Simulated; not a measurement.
Mg2Si (fluorite or antifluorite type, Fm-3m), LDA (plane waves, PAW), all energies at zero smearing, with the estimated change up to a 700 eV cutoff added, with one set of potentials and settings (totals compare only within such a set). Cell of 3 atoms (1 Si, 2 Mg): -4412.370 eV.

```
element                reference phase  E (eV/atom)
-------  -----------------------------  -----------
Si          Fd-3m, 2 atoms in the cell    -608.6481
Mg       P6_3/mmc, 2 atoms in the cell   -1901.6031
```

Formation energy per atom, worked out: (-4412.370 − 1×(-608.6481) − 2×(-1901.6031))/3 = -0.172 eV/atom (-17 kJ per mol of atoms), at 0 K, without zero-point energy or fitted corrections.

Measured, for comparison: ΔH_f (eV/atom) -0.27 [room temperature; 298 K; as given in Amanda Wang, Ryan Kingsbury, Matthew McDermott et al., Scientific Reports (2021), doi:10.1038/s41598-021-94550-5] against -0.17. The calculation is for a static lattice.

The LDA relaxation kept the symmetry of its start; phonons on a q-mesh show no instability. The references are the lowest solids computed at this level, not always the standard phases.

Potentials: the later of the program's two PAW sets.
